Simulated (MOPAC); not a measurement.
# MNDOD run of C5H10 (SMILES C1CCCC1)

Aim: the adiabatic ionisation energy of C5H10 at MNDOD, from 2 runs. 

Program for the calculation: MOPAC 23.2.5.

5 further runs of the same task are left out: 5 set aside as unsound or not needed.

**Measured values to compare with.**

CRC Handbook of Chemistry and Physics quotes, for the gas at 298.15 K: heat of formation -18.3 kcal/mol.

The results are compared with them further down.

### 1 The molecule

C5H10: 15 atoms, total charge 0, spin state singlet. As SMILES, `C1CCCC1`. All atoms were displaced at random from a relaxed shape. The run starts from this shape.

Bond lengths: C1–C2 1.532 Å, C2–C3 1.501 Å, C3–C4 1.553 Å, C1–C5 1.514 Å, C4–C5 1.517 Å, C1–H6 1.107 Å, C1–H7 1.058 Å, C2–H8 1.092 Å, C2–H9 1.087 Å, C3–H10 1.084 Å, C3–H11 1.090 Å, C4–H12 1.100 Å, C4–H13 1.091 Å, C5–H14 1.089 Å, C5–H15 1.100 Å. Some angles: C1–C2–C3 102.7°, C2–C1–C5 102.2°, C2–C3–C4 105.9°, C3–C4–C5 104.8°, C1–C5–C4 106.1°, C1–C2–H8 109.7°, C1–C2–H9 112.3°, C3–C2–H8 110.5°, C3–C2–H9 113.7°, C2–C1–H6 111.7°.

### 2 A geometry optimisation at MNDOD

input.mop

```
MNDOD DISP BONDS GNORM=0.01 CYCLES=300 MULLIK CHARGE=0 AUX(PRECISION=9) THREADS=1
C5H10 charge 0

C     -0.777175     0.954122     0.307272
C     -0.262516    -0.147941     1.239103
C      0.973367    -0.624346     0.533518
C      0.675792    -0.491069    -0.984509
C     -0.600017     0.327178    -1.059168
H     -1.828214     1.220079     0.529486
H     -0.180844     1.821510     0.414875
H     -0.999984    -0.950610     1.302307
H     -0.077240     0.217195     2.246512
H      1.823897     0.001694     0.776597
H      1.261552    -1.644329     0.789561
H      0.518894    -1.484736    -1.428808
H      1.486843     0.000080    -1.523689
H     -0.523237     1.085955    -1.836002
H     -1.466653    -0.306065    -1.298866
```

Started as:

```sh
$ mopac input.mop
```

input.out:

```text
MOPAC v23.2.5
MNDOD CALCULATION RESULTS
[...]
 *  GNORM      - EXIT WHEN GRADIENT NORM DROPS BELOW 0.010
[...]
           Empirical Formula: C5 H10  =    15 atoms
      MOLECULAR POINT GROUP   :   C1
[...]
 CYCLE:     1 TIME:   0.004 TIME LEFT:  2.00D  GRAD.:   107.025 HEAT: -20.12325
[...]
 CYCLE:    67 TIME:   0.000 TIME LEFT:  2.00D  GRAD.:     0.048 HEAT: -30.46502
[...]
     SCF FIELD WAS ACHIEVED
[...]
                              SUM =        -30.46502 KCAL/MOL = FINAL HEAT OF FORMATION
          TOTAL ENERGY            =       -782.53171 EV
          ELECTRONIC ENERGY       =      -3230.24358 EV
          CORE-CORE REPULSION     =       2447.71188 EV
          COSMO AREA              =        120.66 SQUARE ANGSTROMS
          COSMO VOLUME            =        108.89 CUBIC ANGSTROMS
          GRADIENT NORM           =          0.04808          =       0.01241 PER ATOM
          IONIZATION POTENTIAL    =         12.055856 EV
          HOMO LUMO ENERGIES (EV) =        -12.056  3.191
          NO. OF FILLED LEVELS    =         15
          MOLECULAR WEIGHT        =         70.1340         POINT GROUP:  Cs
[...]
                             CARTESIAN COORDINATES
   1    C       -0.989248672     0.804625260     0.307418800
   2    C       -0.109506210     0.031095684     1.310181733
   3    C        0.933746119    -0.772288343     0.507719536
   4    C        0.686910341    -0.509762994    -0.991605681
   5    C       -0.513175342     0.450537029    -1.115871494
   6    H       -2.060846831     0.543599146     0.440506021
   7    H       -0.916677822     1.899108370     0.484629190
   8    H       -0.729782978    -0.645966501     1.935729773
   9    H        0.389090323     0.728978543     2.016344014
  10    H        1.964915019    -0.473961920     0.794310446
  11    H        0.854633145    -1.856862559     0.735219930
  12    H        0.487033025    -1.460848001    -1.529841741
  13    H        1.590612539    -0.072793287    -1.467897171
[...]
              NET ATOMIC CHARGES AND DIPOLE CONTRIBUTIONS
  ATOM NO.   TYPE          CHARGE      No. of ELECS.   s-Pop       p-Pop
    1          C          -0.016482        4.0165     1.22271     2.79377
    2          C          -0.016479        4.0165     1.22271     2.79377
    3          C          -0.016484        4.0165     1.22271     2.79377
    4          C          -0.016490        4.0165     1.22271     2.79378
    5          C          -0.016485        4.0165     1.22270     2.79378
    6          H           0.008332        0.9917     0.99167
    7          H           0.008152        0.9918     0.99185
    8          H           0.008170        0.9918     0.99183
    9          H           0.008323        0.9917     0.99168
   10          H           0.008228        0.9918     0.99177
   11          H           0.008253        0.9917     0.99175
   12          H           0.008277        0.9917     0.99172
[...]
 DIPOLE           X         Y         Z       TOTAL
 POINT-CHG.    -0.000     0.000     0.000     0.000
 HYBRID        -0.000    -0.000    -0.000     0.000
 SUM           -0.000     0.000     0.000     0.000
[...]
 * JOB ENDED NORMALLY *
[...]
```

It took 0.1 s on 1 thread of Intel Xeon 6975P-C (Granite Rapids), shared host.

The path in brief:

| step | energy from the first frame kept (eV) | largest force (eV/Å) |
| --- | --- | --- |
| 0 | 0.0000 | 2.3002 |
| 3 | -0.2342 | 0.8471 |
| 6 | -0.2617 | 0.7403 |
| 9 | -0.2852 | 0.6255 |
| 12 | -0.3050 | 0.2860 |
| 15 | -0.3752 | 0.4381 |
| 18 | -0.4274 | 0.3671 |
| 21 | -0.4407 | 0.0775 |
| 24 | -0.4456 | 0.0566 |
| 27 | -0.4473 | 0.0924 |
| 30 | -0.4480 | 0.0281 |
| 33 | -0.4483 | 0.0361 |
| 36 | -0.4484 | 0.0561 |
| 39 | -0.4485 | 0.0101 |
| 42 | -0.4485 | 0.0074 |
| 45 | -0.4482 | 0.0287 |
| 48 | -0.4484 | 0.0347 |
| 51 | -0.4482 | 0.0251 |
| 54 | -0.4484 | 0.0344 |
| 57 | -0.4481 | 0.0263 |
| 60 | -0.4484 | 0.0360 |
| 63 | -0.4485 | 0.0029 |
| 66 | -0.4485 | 0.0009 |

After the run. Bond lengths: C1–C2 1.542 Å, C2–C3 1.542 Å, C3–C4 1.542 Å, C1–C5 1.542 Å, C4–C5 1.542 Å, C1–H6 1.111 Å, C1–H7 1.111 Å, C2–H8 1.111 Å, C2–H9 1.111 Å, C3–H10 1.111 Å, C3–H11 1.111 Å, C4–H12 1.111 Å, C4–H13 1.111 Å, C5–H14 1.111 Å, C5–H15 1.111 Å. Some angles: C1–C2–C3 108.0°, C2–C1–C5 108.0°, C2–C3–C4 108.0°, C3–C4–C5 108.0°, C1–C5–C4 108.0°, C1–C2–H8 110.7°, C1–C2–H9 110.7°, C3–C2–H8 110.7°, C3–C2–H9 110.8°, C2–C1–H6 110.8°.

### 3 The doublet cation: a structure relaxation at MNDOD

c5h10.mop

```
MNDOD GNORM=0.05 CYCLES=300 CHARGE=1 DISP UHF AUX(PRECISION=9) THREADS=1
job C5H10

C -0.989249 1 0.804625 1 0.307419 1
C -0.109506 1 0.031096 1 1.310182 1
C 0.933746 1 -0.772288 1 0.507720 1
C 0.686910 1 -0.509763 1 -0.991606 1
C -0.513175 1 0.450537 1 -1.115871 1
H -2.060847 1 0.543599 1 0.440506 1
H -0.916678 1 1.899108 1 0.484629 1
H -0.729783 1 -0.645967 1 1.935730 1
H 0.389090 1 0.728979 1 2.016344 1
H 1.964915 1 -0.473962 1 0.794310 1
H 0.854633 1 -1.856863 1 0.735220 1
H 0.487033 1 -1.460848 1 -1.529842 1
H 1.590613 1 -0.072793 1 -1.467897 1
H -0.227688 1 1.367052 1 -1.675047 1
H -1.333773 1 -0.020110 1 -1.698555 1
```

Started as:

```sh
$ mopac c5h10.mop
```

c5h10.out:

```text
MOPAC v23.2.5
MNDOD CALCULATION RESULTS
[...]
 *  GNORM      - EXIT WHEN GRADIENT NORM DROPS BELOW 0.050
[...]
           Empirical Formula: C5 H10  =    15 atoms
      MOLECULAR POINT GROUP   :   Cs
[...]
 CYCLE:     1 TIME:   0.004 TIME LEFT:  2.00D  GRAD.:   127.078 HEAT:  241.1774
[...]
 CYCLE:   105 TIME:   0.000 TIME LEFT:  2.00D  GRAD.:     0.038 HEAT:  224.2483
[...]
     SCF FIELD WAS ACHIEVED
[...]
                              SUM =        224.24827 KCAL/MOL = FINAL HEAT OF FORMATION
          TOTAL ENERGY            =       -771.48651 EV
          ELECTRONIC ENERGY       =      -3180.96563 EV
          CORE-CORE REPULSION     =       2409.47912 EV
          COSMO AREA              =        122.82 SQUARE ANGSTROMS
          COSMO VOLUME            =        112.21 CUBIC ANGSTROMS
          GRADIENT NORM           =          0.03810          =       0.00984 PER ATOM
          IONIZATION POTENTIAL    =         17.040429 EV
          ALPHA SOMO LUMO (EV)    =        -17.059 -6.233
          BETA  SOMO LUMO (EV)    =        -17.040 -8.720
          NO. OF ALPHA ELECTRONS  =         15
          NO. OF BETA  ELECTRONS  =         14
          MOLECULAR WEIGHT        =         70.1340         POINT GROUP:  C2
[...]
                             CARTESIAN COORDINATES
   1    C       -0.980889789     0.760577040     0.300590907
   2    C       -0.035862605     0.109062016     1.338216785
   3    C        0.860547835    -0.912123632     0.699042718
   4    C        0.726097357    -0.368182300    -1.174289016
   5    C       -0.557071942     0.412327790    -1.146744161
   6    H       -2.024791583     0.419819597     0.471526609
   7    H       -0.981206652     1.862711412     0.441753072
   8    H       -0.633283372    -0.398486213     2.133780281
   9    H        0.570123990     0.891828905     1.847604279
  10    H        1.947097104    -0.832736721     0.839038067
  11    H        0.485081729    -1.937030969     0.562241843
  12    H        0.740116106    -1.357125177    -1.652157363
  13    H        1.679097775     0.179951344    -1.214435601
[...]
              NET ATOMIC CHARGES AND DIPOLE CONTRIBUTIONS
  ATOM NO.   TYPE          CHARGE      No. of ELECS.   s-Pop       p-Pop
    1          C          -0.000227        4.0002     1.22431     2.77592
    2          C          -0.083124        4.0831     1.22486     2.85826
    3          C           0.169741        3.8303     1.30767     2.52259
    4          C           0.170026        3.8300     1.30781     2.52216
    5          C          -0.082854        4.0829     1.22487     2.85798
    6          H           0.061156        0.9388     0.93884
    7          H           0.063779        0.9362     0.93622
    8          H           0.091919        0.9081     0.90808
    9          H           0.071622        0.9284     0.92838
   10          H           0.094423        0.9056     0.90558
   11          H           0.093665        0.9063     0.90633
   12          H           0.094253        0.9057     0.90575
[...]
 DIPOLE           X         Y         Z       TOTAL
 POINT-CHG.     2.079    -1.692    -0.615     2.750
 HYBRID         0.298    -0.239    -0.091     0.393
 SUM            2.377    -1.931    -0.706     3.143
[...]
                    (S**2)  =    0.754301
[...]
 * JOB ENDED NORMALLY *
[...]
```

It took 0.26 s on 1 thread of Intel Xeon 6975P-C (Granite Rapids), shared host.

The path in brief:

| step | energy from the first frame kept (eV) | largest force (eV/Å) |
| --- | --- | --- |
| 0 | 0.0000 | 3.5698 |
| 5 | -0.2823 | 0.5017 |
| 10 | -0.3154 | 0.1786 |
| 15 | -0.3211 | 0.0887 |
| 20 | -0.3728 | 0.3137 |
| 25 | -0.3899 | 0.0540 |
| 30 | -0.4007 | 0.3876 |
| 35 | -0.4492 | 0.1469 |
| 40 | -0.5018 | 1.0684 |
| 45 | -0.6709 | 0.6297 |
| 50 | -0.7237 | 0.0943 |
| 55 | -0.7261 | 0.0119 |
| 60 | -0.7261 | 0.0062 |
| 65 | -0.7262 | 0.0069 |
| 70 | -0.7263 | 0.0624 |
| 75 | -0.7276 | 0.1687 |
| 80 | -0.7320 | 0.0524 |
| 85 | -0.7336 | 0.0519 |
| 90 | -0.7341 | 0.0076 |
| 95 | -0.7341 | 0.0026 |
| 100 | -0.7341 | 0.0022 |
| 104 | -0.7341 | 0.0009 |

After the run. Bond lengths: C1–C2 1.547 Å, C2–C3 1.502 Å, C1–C5 1.548 Å, C4–C5 1.502 Å, C1–H6 1.111 Å, C1–H7 1.111 Å, C2–H8 1.117 Å, C2–H9 1.113 Å, C3–H10 1.098 Å, C3–H11 1.100 Å, C4–H12 1.098 Å, C4–H13 1.100 Å, C5–H14 1.117 Å, C5–H15 1.113 Å. Some angles: C1–C2–C3 111.4°, C2–C1–C5 111.4°, C1–C5–C4 111.6°, C1–C2–H8 110.0°, C1–C2–H9 110.1°, C3–C2–H8 108.3°, C3–C2–H9 110.4°, C2–C1–H6 110.0°, C2–C1–H7 109.4°, C5–C1–H6 109.4°. A long bond or contact: C3–C4 1.955 Å.

### 4 Outcome

Level: MNDOD.

| quantity | value |
| --- | --- |
| run 1, MNDOD: total energy at the end | -28.75751 Eh |
| run 1, MNDOD: dipole moment | 0.00 D |
| run 1, MNDOD: HOMO energy | -12.06 eV |
| run 1, MNDOD: LUMO energy | 3.19 eV |
| run 1, MNDOD: HOMO–LUMO gap | 15.25 eV |
| run 1, MNDOD: heat of formation | -30.5 kcal/mol |
| doublet cation: total energy at the end | -28.35161 Eh |
| doublet cation: HOMO energy (over α and β) | -17.04 eV |
| doublet cation: LUMO energy (over α and β) | -8.72 eV |
| doublet cation: heat of formation | 224.2 kcal/mol |
| doublet cation: ⟨S²⟩ | 0.754 |
| adiabatic ionisation energy (to the doublet cation, no zero-point term) | 11.045 eV |

**Reading.** The adiabatic ionisation energy (to the doublet cation, no zero-point term) is 11.05 eV (1066 kJ/mol). The optimisation (run 1, MNDOD) took 66 steps and changed the energy by -0.448 eV. The measured heat of formation at 298 K is -18.3 kcal/mol (CRC Handbook of Chemistry and Physics); the method is off by -12.2 kcal/mol. The optimisation (doublet cation) took 104 steps and changed the energy by -0.734 eV.
